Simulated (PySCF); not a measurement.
**H2O (SMILES O): revPBE/aug-cc-pVTZ**

Aim: the vertical electron affinity of H2O at revPBE/aug-cc-pVTZ, from 2 runs. The job is set up through a Python script.

The calculation is run with PySCF 2.14.0.

2 further runs of the same task are left out: 1 that didn't finish, 1 set aside as unsound or not needed. Runs told in other sessions of the task aren't counted.

**The experiment to reproduce.**

NIST CCCBDB quotes, for the gas: dipole moment 1.85 D.

The results are compared with them further down.

## Step 1: Starting point

The species is H2O (3 atoms), meant as a singlet with charge 0. SMILES: `O`. The shape is that of a PBE0-D4/def2-TZVP optimisation.

Bond lengths: O1–H2 0.960 Å, O1–H3 0.960 Å. Angles: H2–O1–H3 105.1°.

## Step 2: A single-point energy at revPBE/aug-cc-pVTZ

Contents of calc.py:

```python
from pyscf import gto, dft

system = gto.M(
    atom='''
O     -0.302700     0.200200    -0.140600
H      0.466500     0.548400     0.315300
H     -0.163800    -0.748600    -0.174700
''',
    basis='aug-cc-pvtz',
    verbose=4,
    spin=0,
    max_memory=1860,
)

mf = dft.RKS(system, xc='revpbe')
mf.conv_tol = 1e-10
mf.grids.level = 5
mf.kernel()
if not mf.converged:
    mf = mf.newton().run(mf.mo_coeff, mf.mo_occ)

e_tot = mf.e_tot
print('Final energy', e_tot)
```

On the command line:

```sh
$ OMP_NUM_THREADS=1 python calc.py
```

The log of the run:

```text
PySCF version 2.14.0

[INPUT] num. atoms = 3
[INPUT] num. electrons = 10
[INPUT] charge = 0
[INPUT] spin (= nelec alpha-beta = 2S) = 0
[INPUT] symmetry False subgroup None
[INPUT] Mole.unit = angstrom
[INPUT] Symbol           X                Y                Z      unit          X                Y                Z       unit  Magmom
[INPUT]  1 O     -0.302700000000   0.200200000000  -0.140600000000 AA   -0.572020097906   0.378323170138  -0.265695493114 Bohr   0.0
[INPUT]  2 H      0.466500000000   0.548400000000   0.315300000000 AA    0.881557237110   1.036325806711   0.595830647075 Bohr   0.0
[INPUT]  3 H     -0.163800000000  -0.748600000000  -0.174700000000 AA   -0.309537139204  -1.414648976849  -0.330135153962 Bohr   0.0

nuclear repulsion = 9.17130075880099
number of shells = 31
number of NR pGTOs = 108
number of NR cGTOs = 92
basis = aug-cc-pvtz
ecp = {}

******** <class 'pyscf.dft.rks.RKS'> ********
method = RKS
initial guess = minao
damping factor = 0
level_shift factor = 0
DIIS = <class 'pyscf.scf.diis.CDIIS'>
diis_start_cycle = 1
diis_space = 8
diis_damp = 0
SCF conv_tol = 1e-10
SCF conv_tol_grad = None
SCF max_cycles = 50
direct_scf = True
direct_scf_tol = 1e-13
XC library pyscf.dft.libxc version 7.0.0
    S. Lehtola, C. Steigemann, M. J.T. Oliveira, and M. A.L. Marques.,  SoftwareX 7, 1–5 (2018)
XC functionals = revpbe
    Y. Zhang and W. Yang.,  Phys. Rev. Lett. 80, 890 (1998)
    J. P. Perdew, K. Burke, and M. Ernzerhof.,  Phys. Rev. Lett. 77, 3865 (1996)
    J. P. Perdew, K. Burke, and M. Ernzerhof.,  Phys. Rev. Lett. 78, 1396 (1997)
radial grids:
    Treutler-Ahlrichs [JCP 102, 346 (1995); DOI:10.1063/1.469408] (M4) radial grids

becke partition: Becke, JCP 88, 2547 (1988); DOI:10.1063/1.454033
pruning grids: <function nwchem_prune>
grids dens level: 5
symmetrized grids: False
atomic radii adjust function: <function treutler_atomic_radii_adjust>
small_rho_cutoff = 0
Set gradient conv threshold to 1e-05
Initial guess from minao.
tot grids = 90064
init E= -76.3898450816862
  HOMO = -0.400193901997627  LUMO = -0.0469651123490937  gap/eV = 9.61184
cycle= 1 E= -76.3344402587399  delta_E= 0.0554  |g|= 0.771  |ddm|= 0.844
  HOMO = -0.08648410967246  LUMO = -0.0143240192290541  gap/eV = 1.96358
cycle= 2 E= -75.8557866466143  delta_E= 0.479  |g|= 1.72  |ddm|= 1.03
  HOMO = -0.28628979631463  LUMO = -0.0396200965255673  gap/eV = 6.71222
cycle= 3 E= -76.4393065121385  delta_E= -0.584  |g|= 0.0616  |ddm|= 0.741
  HOMO = -0.262300179616775  LUMO = -0.0349910388374486  gap/eV = 6.18540
cycle= 4 E= -76.4401905042882  delta_E= -0.000884  |g|= 0.0131  |ddm|= 0.0462
  HOMO = -0.263810743602333  LUMO = -0.0359796535970158  gap/eV = 6.19960
cycle= 5 E= -76.4402176018221  delta_E= -2.71e-05  |g|= 0.00318  |ddm|= 0.00819
  HOMO = -0.264233086207621  LUMO = -0.0360849310565605  gap/eV = 6.20823
cycle= 6 E= -76.440219590986  delta_E= -1.99e-06  |g|= 6.7e-05  |ddm|= 0.00207
  HOMO = -0.264239357110243  LUMO = -0.0360896913195798  gap/eV = 6.20827
cycle= 7 E= -76.4402195916305  delta_E= -6.44e-10  |g|= 3.82e-06  |ddm|= 8.24e-05
  HOMO = -0.264238699396646  LUMO = -0.0360897224382519  gap/eV = 6.20825
cycle= 8 E= -76.440219591633  delta_E= -2.53e-12  |g|= 7.61e-07  |ddm|= 6.15e-06
  HOMO = -0.264238924014638  LUMO = -0.036089699617099  gap/eV = 6.20826
Extra cycle  E= -76.440219591633  delta_E= -1.42e-14  |g|= 1.4e-06  |ddm|= 9.75e-07
converged SCF energy = -76.440219591633
Final energy -76.44021959163302
```

Wall time 3.9 s (1 thread of Arm Neoverse V2, shared host); peak memory 0.42 GiB.

## Step 3: The doublet anion at the same level

Contents of job.py:

```python
from pyscf import gto, dft

system = gto.Mole()
system.atom = [
    ('O', (-0.302700, 0.200200, -0.140600)),
    ('H', (0.466500, 0.548400, 0.315300)),
    ('H', (-0.163800, -0.748600, -0.174700)),
]
system.basis = 'aug-cc-pvtz'
system.spin = 1
system.max_memory = 1860
system.verbose = 3
system.charge = -1
system.build()

mf = dft.UKS(system)
mf.xc = 'revpbe'
mf.conv_tol = 1e-10
mf.grids.level = 5
mf.kernel()
if not mf.converged:
    mf = mf.newton().run(mf.mo_coeff, mf.mo_occ)

e_final = mf.e_tot
print('E = %.10f Eh' % e_final)
```

On the command line:

```sh
$ OMP_NUM_THREADS=1 python job.py
```

The log of the run:

```text
converged SCF energy = -76.4237956521929  <S^2> = 0.75006391  2S+1 = 2.0000639
E = -76.4237956522 Eh
```

Run time: 8.4 s. Hardware: 1 thread of Arm Neoverse V2, shared host; peak memory 0.43 GiB.

## Step 4: Results

At revPBE/aug-cc-pVTZ:

```
                                         quantity         value
                        singlet H2O: total energy  -76.44022 Eh
                       singlet H2O: dipole moment        1.77 D
                         singlet H2O: HOMO energy      -7.19 eV
                         singlet H2O: LUMO energy      -0.98 eV
                       singlet H2O: HOMO–LUMO gap       6.21 eV
                      doublet anion: total energy  -76.42380 Eh
doublet anion: HOMO energy (highest over α and β)       1.83 eV
 doublet anion: LUMO energy (lowest over α and β)       2.38 eV
                              doublet anion: ⟨S²⟩         0.750
vertical electron affinity (to the doublet anion)     -0.447 eV
```

In words: The anion lies 0.45 eV (10.3 kcal/mol) above the neutral: the electron isn't bound at this level, and such a value depends on the basis. At revPBE/aug-cc-pVTZ: The measured dipole moment is 1.85 D (NIST CCCBDB); the computed value is 0.08 D (4 %) too low. Mulliken charges (doublet anion) run from -0.95 on H2 to +0.91 on O1; in a basis this large or diffuse they mean little. The HOMO (doublet anion) lies at positive energy, 1.83 eV, from the functional's self-interaction, a short basis or an electron that isn't bound; only total energies against the neutral tell.
